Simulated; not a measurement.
**Question.** RbBr (rock salt, space group No. 225) is relaxed with PBEsol (plane waves, PAW). What lattice parameters of the conventional cell result?

**Answer.** a = 6.844 Å.

**Question.** Is it a metal or does it have a gap at this level?

**Answer.** A gap of 4.22 eV, direct.

Measured, for comparison: gap (eV) 7.20 [temperature not stated; as given in arXiv:cond-mat/9809176] against 4.22; a (Å) 6.822 [0 K or low temperature; as given in Klaus Doll, Hermann Stoll, Physical review. B, Condensed matter (1998), arXiv:cond-mat/9801031] against 6.844. The calculation is for a static lattice.

Space group Fm-3m (rock salt). The PBEsol relaxation kept the symmetry of its start. Spin–orbit coupling is left out wherever it is not named.

Potentials: the later of the program's two PAW sets.
